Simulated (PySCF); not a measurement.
# C₃H₃F₃: NMR shifts and spin-spin couplings

Wanted: the NMR shifts and spin-spin couplings of C₃H₃F₃ (`C=CC(F)(F)F`), by calculation.

Computed with PySCF 2.14.0, with density-fitted response routines of our own, on a single molecule in the gas phase. Atoms count from 0, in the outputs and in this text.

**The experiment to reproduce.**

Pretsch, Buehlmann, Badertscher, Structure Determination of Organic Compounds, 4th ed. (2009) reports, for a solution: ¹H shift of H8 against TMS 5.9 ppm; ¹H shift of H6 against TMS 5.56 ppm; ¹H shift of H7 against TMS 5.85 ppm.

G. Saielli, R. Bini, A. Bagno, Computational 19F NMR. 2. Organic compounds, RSC Adv. 2014, ESI (exp. from Berger-Braun-Kalinowski 1994 and Everett 1995) reports: ¹⁹F shift of F3, F4, F5 against CFCl3 (phase not stated) -66.9 ppm.

The results are compared with them further down.

### 1 Starting geometry

9 atoms, charge 0, multiplicity 1; geometry from: GFN2-xTB.

Bonds of the start (Å): C0–C1 1.32, C1–C2 1.50, C2–F3 1.34, C2–F4 1.35, C2–F5 1.35, C0–H6 1.08, C0–H7 1.08, C1–H8 1.08.

### 2 Nuclear shieldings: PBE0/pcSseg-1

Job settings and geometry (Å):

```
{"job": {"kind": "nmr", "xc": "PBE0", "basis": "pcSseg-1"}, "charge": 0, "multiplicity": 1}
C      1.346348     0.302930    -0.315429
C      0.343457    -0.492589     0.000950
C     -1.055391     0.002869     0.208005
F     -1.186838     1.324802     0.043035
F     -1.921395    -0.577875    -0.642717
F     -1.504879    -0.276234     1.445315
H      2.340057    -0.083098    -0.458285
H      1.209865     1.364262    -0.441343
H      0.442337    -1.559073     0.135289
```

Method: GIAO PBE0/pcSseg-1 NMR shielding, non-relativistic, gas phase.

Output:

```text
coarse grid: 8376 points
cycle   1  E = -414.9992547054  dE =  8.936e-01  |g| = 8.690e-01  |ddm| = 2.577e+00
cycle   2  E = -414.8727622983  dE =  1.265e-01  |g| = 1.284e+00  |ddm| = 1.001e+00
cycle   3  E = -415.1258277625  dE = -2.531e-01  |g| = 8.103e-02  |ddm| = 6.175e-01
cycle   4  E = -415.1268188778  dE = -9.911e-04  |g| = 4.989e-02  |ddm| = 8.951e-02
cycle   5  E = -415.1274001522  dE = -5.813e-04  |g| = 1.228e-02  |ddm| = 3.863e-02
cycle   6  E = -415.1274347815  dE = -3.463e-05  |g| = 2.005e-03  |ddm| = 9.485e-03
cycle   7  E = -415.1274356667  dE = -8.852e-07  |g| = 4.119e-04  |ddm| = 1.710e-03
final grid: 84552 points
cycle   8  E = -415.1829150495  dE = -3.779e-05  |g| = 6.317e-03  |ddm| = 1.840e-02
cycle   9  E = -415.1829111019  dE =  3.948e-06  |g| = 8.325e-03  |ddm| = 8.726e-03
cycle  10  E = -415.1829233653  dE = -1.226e-05  |g| = 7.469e-04  |ddm| = 4.556e-03
cycle  11  E = -415.1829234622  dE = -9.696e-08  |g| = 2.401e-04  |ddm| = 5.581e-04
cycle  12  E = -415.1829234723  dE = -1.007e-08  |g| = 1.123e-04  |ddm| = 2.255e-04
cycle  13  E = -415.1829234753  dE = -3.033e-09  |g| = 2.052e-05  |ddm| = 9.192e-05
cycle  14  E = -415.1829234754  dE = -8.583e-11  |g| = 6.003e-06  |ddm| = 1.626e-05
converged SCF energy = -415.1829234754

GIAO shielding tensors (ppm)
atom      isotropic    diamagn.    paramagn.     s11        s22        s33       span
  0 C       55.930     254.074    -198.144    -64.294     55.375    176.710    241.004
  1 C       51.174     258.422    -207.248    -63.226     71.229    145.518    208.745
  2 C       55.082     239.465    -184.383     50.512     54.204     60.531     10.019
  3 F      271.412     474.483    -203.070    182.581    280.273    351.383    168.802
  4 F      247.300     472.632    -225.332    160.636    244.904    336.362    175.726
  5 F      247.380     472.642    -225.262    160.694    245.082    336.363    175.669
  6 H       25.720      29.153      -3.432     23.087     25.209     28.865      5.777
  7 H       25.362      30.488      -5.126     21.745     24.344     29.998      8.254
  8 H       25.566      30.385      -4.819     24.202     24.630     27.865      3.663
```

Run time: 5.1 s. Hardware: 1 thread, shared host.

The references, computed at this level on geometries of the same kind, shield at (ppm): ¹H TMS 31.72, ¹³C TMS 186.9, ¹⁹F CFCl3 170.9. Their shielding less the atom's gives the shift. The references are single molecules in the gas phase, so shifts against H2O, NH3, PH3, H3PO4 or CFCl3 are not on the usual liquid scales and can be off by tens of ppm. Atoms listed in one row are averaged.

```csv
atoms,environment,σ (ppm),δ (ppm),δ scaled to CDCl3,measured
C1,alkene CH,51.2,135.8,130.6,–
C2,CF3 carbon,55.1,131.8,126.8,–
C0,terminal =CH2 carbon,55.9,131.0,125.9,–
H7,hydrogen on a terminal =CH2 carbon,25.36,6.35,6.10,5.85 [a]
H8,hydrogen on an alkene CH,25.57,6.15,5.90,5.90 [a]
H6,hydrogen on a terminal =CH2 carbon,25.72,6.00,5.76,5.56 [a]
"F3, F4, F5",fluorine of a CF3 group,255.4,-84.4,–,-66.9 [b]
```

The scaled column applies a straight-line fit of computed shieldings to shifts measured in CDCl3, and one for carbons that bear F (root-mean-square error 0.16 ppm for H, 1.9 ppm for C).

Measured data from: [a] solution, not stated per compound (mostly CDCl3 or CCl4); Pretsch, Buehlmann, Badertscher, Structure Determination of Organic Compounds, 4th ed. (2009), against TMS; [b] G. Saielli, R. Bini, A. Bagno, Computational 19F NMR. 2. Organic compounds, RSC Adv. 2014, ESI (exp. from Berger-Braun-Kalinowski 1994 and Everett 1995), against CFCl3.

The run also stored atomic charges by several schemes (e):

```csv
atoms,Mulliken,IAO,Hirshfeld,ESP fit
C0,-0.11,-0.27,-0.07,-0.30
C1,-0.32,-0.20,-0.07,-0.28
C2,0.82,0.80,0.26,0.63
"F3, F4, F5",-0.27,-0.28,-0.10,-0.20
```

Mayer bond orders: C0–C1 1.96, C1–C2 1.02, C2–F3 1.02, C2–F4 0.99, C2–F5 0.99.

### 3 Spin-spin couplings: B3LYP/pcJ-1

The job, as its differences from that of step 2:

```diff
@@ -1,2 +1,2 @@
-{"job": {"kind": "nmr", "xc": "PBE0", "basis": "pcSseg-1"}, "charge": 0, "multiplicity": 1}
+{"job": {"kind": "j", "xc": "B3LYP", "basis": "pcJ-1"}, "charge": 0, "multiplicity": 1}
 C      1.346348     0.302930    -0.315429
```

Method: B3LYP/pcJ-1 indirect spin-spin coupling, non-relativistic, gas phase.

Output:

```text
coarse grid: 8376 points
cycle   1  E = -415.4507273111  dE =  8.433e-01  |g| = 9.292e-01  |ddm| = 2.507e+00
cycle   2  E = -415.2694699777  dE =  1.813e-01  |g| = 1.469e+00  |ddm| = 1.090e+00
cycle   3  E = -415.5889516293  dE = -3.195e-01  |g| = 9.535e-02  |ddm| = 6.811e-01
cycle   4  E = -415.5900951465  dE = -1.144e-03  |g| = 6.673e-02  |ddm| = 1.075e-01
cycle   5  E = -415.5911128538  dE = -1.018e-03  |g| = 1.655e-02  |ddm| = 4.893e-02
cycle   6  E = -415.5911758903  dE = -6.304e-05  |g| = 2.519e-03  |ddm| = 1.184e-02
cycle   7  E = -415.5911772107  dE = -1.320e-06  |g| = 5.907e-04  |ddm| = 2.028e-03
final grid: 84552 points
cycle   8  E = -415.6458465646  dE = -1.622e-04  |g| = 6.833e-03  |ddm| = 1.457e-02
cycle   9  E = -415.6458400091  dE =  6.556e-06  |g| = 9.472e-03  |ddm| = 8.515e-03
cycle  10  E = -415.6458538415  dE = -1.383e-05  |g| = 6.532e-04  |ddm| = 4.919e-03
cycle  11  E = -415.6458538695  dE = -2.803e-08  |g| = 4.645e-04  |ddm| = 5.993e-04
cycle  12  E = -415.6458539163  dE = -4.676e-08  |g| = 1.067e-04  |ddm| = 3.330e-04
cycle  13  E = -415.6458539191  dE = -2.774e-09  |g| = 2.000e-05  |ddm| = 8.339e-05
cycle  14  E = -415.6458539191  dE = -8.060e-11  |g| = 5.610e-06  |ddm| = 1.400e-05
converged SCF energy = -415.6458539191

Indirect spin-spin couplings (Hz)
  i      j    bonds     total        FC       PSO       DSO        SD
  0 C    1 C    1     84.423    90.207   -10.114     0.181     4.149
  0 C    2 C    2      0.736     0.569     0.015     0.043     0.110
  0 C    3 F    3      4.987     5.226    -1.005     0.055     0.712
  0 C    4 F    3      5.613     6.530     2.207    -0.290    -2.834
  0 C    5 F    3      5.639     6.549     2.211    -0.290    -2.832
  0 C    6 H    1    168.491   167.330     0.140     0.577     0.443
  0 C    7 H    1    168.994   167.872     0.000     0.668     0.454
  0 C    8 H    2     -0.506     1.223    -1.167    -0.538    -0.023
  1 C    2 C    1     79.261    79.770    -1.786     0.411     0.866
  1 C    3 F    2     28.967    30.603    -2.342    -0.008     0.714
  1 C    4 F    2     37.003    37.777    -2.696     0.044     1.878
  1 C    5 F    2     37.103    37.872    -2.690     0.044     1.877
  1 C    6 H    2      0.162     1.993    -1.358    -0.454    -0.018
  1 C    7 H    2     -3.620    -1.655    -1.498    -0.411    -0.056
  1 C    8 H    1    174.539   173.080     0.055     0.997     0.406
  2 C    3 F    1   -341.480  -315.063   -36.776     1.391     8.968
  2 C    4 F    1   -336.244  -312.493   -34.716     1.368     9.597
  2 C    5 F    1   -336.239  -312.493   -34.715     1.368     9.601
  2 C    6 H    3     16.075    16.040     0.320    -0.304     0.020
  2 C    7 H    3      8.873     8.926    -0.220     0.209    -0.042
  2 C    8 H    2      4.409     4.426    -0.266     0.232     0.016
  3 F    4 F    2     71.690    50.411   -28.580    -0.410    50.270
  3 F    5 F    2     71.960    50.508   -28.419    -0.411    50.282
  3 F    6 H    4      0.702     0.742     1.491    -1.379    -0.151
  3 F    7 H    4      1.824     1.913    -1.412     1.479    -0.157
  3 F    8 H    3     15.875    16.772     1.299    -2.209     0.014
  4 F    5 F    2    100.463    61.284   -16.763    -0.427    56.369
  4 F    6 H    4      0.502    -0.507     1.791    -1.317     0.535
  4 F    7 H    4     -3.429    -2.935     1.611    -1.038    -1.067
  4 F    8 H    3      0.325    -0.516     0.811    -0.129     0.159
  5 F    6 H    4      0.523    -0.483     1.792    -1.317     0.532
  5 F    7 H    4     -3.422    -2.929     1.611    -1.039    -1.066
  5 F    8 H    3      0.290    -0.553     0.813    -0.129     0.159
  6 H    7 H    2     -0.461    -0.908     3.681    -3.465     0.231
  6 H    8 H    3     12.245    12.707     0.292    -0.683    -0.072
  7 H    8 H    3     18.799    19.018     2.668    -3.180     0.293
```

It took 18 s on 1 thread, shared host.

Couplings of 1 Hz or more, nine at most for each number of bonds, with means over like pairs (isotopes 13C, 19F, 1H):

```csv
pair,bonds,J (Hz),Fermi contact (Hz),dihedral (°),measured size
C2–F3,1,-338.0,-313.3,–,–
C1–H8,1,174.5,173.1,–,–
C0–H7,1,169.0,167.9,–,–
C0–H6,1,168.5,167.3,–,–
C0–C1,1,84.4,90.2,–,–
C1–C2,1,79.3,79.8,–,–
F3–F4,2,81.4,54.1,–,–
C1–F3,2,34.4,35.4,–,–
C2–H8,2,4.4,4.4,–,–
C1–H7,2,-3.6,-1.7,–,–
H7–H8,3,18.8,19.0,-180,17.5
C2–H6,3,16.1,16.0,-180,–
H6–H8,3,12.2,12.7,0,11.1
C2–H7,3,8.9,8.9,0,–
F3–H8,3,5.5,5.2,–,–
C0–F3,3,5.4,6.1,–,–
F3–H7,4,-1.7,-1.3,–,–
```

Measured values: solution (compiled); Pretsch, Buehlmann, Badertscher, Structure Determination of Organic Compounds, 4th ed., Springer 2009.

Shifts (PBE0/pcSseg-1, unscaled) and these couplings together give the proton spectrum at 400 MHz below.

¹H NMR δ 6.35 (dq, J = 18.8, 1.7 Hz, 1H), 6.15 (ddq, J = 18.8, 12.2, 5.5 Hz, 1H), 6.00 (d, J = 12.2 Hz, 1H).

### 4 What came out

| quantity | value |
| --- | --- |
| ¹³C shifts against TMS (PBE0/pcSseg-1) | 135.8, 131.8, 131.0 ppm |
| ¹H shifts against TMS (PBE0/pcSseg-1) | 6.35, 6.15, 6.00 ppm |
| ¹⁹F shifts against CFCl3 (PBE0/pcSseg-1, means over atoms taken as alike) | -84.4 ppm |
| measured, and computed on the same scale | H8 δ 5.90, 6.15; H6 δ 5.56, 6.00; H7 δ 5.85, 6.35; F3 δ -66.9, -84.4 ppm |
| largest coupling of the table (B3LYP/pcJ-1) | ¹J(C,F) C2–F3, -338.0 Hz |

In words: C1 (alkene CH) lies farthest downfield among carbon, at 135.8 ppm; an sp2 carbon of a C=C bond. At PBE0/pcSseg-1: The largest span, 241 ppm, is at C0, where the paramagnetic term is -198 ppm. 3 measured ¹H shifts can be compared: mean absolute error 0.40 ppm, mean signed error +0.40 ppm. The one measured ¹⁹F shift is missed by -17.5 ppm (computed less measured, unscaled). Vibration, temperature and solvent are missing from the calculation, and it holds one conformer, so part of the miss against the measured shifts is not the functional's. Of the pairs tabulated at B3LYP/pcJ-1, C2–F3 (mean over like pairs) couples most strongly (-338.0 Hz; Fermi contact -313.3 Hz). Density functionals describe couplings to fluorine poorly, F–F couplings above all, so those rows are rough. The 2 measured couplings differ from the computed sizes by 1.2 Hz on average; vibrational averaging and surroundings are not included.
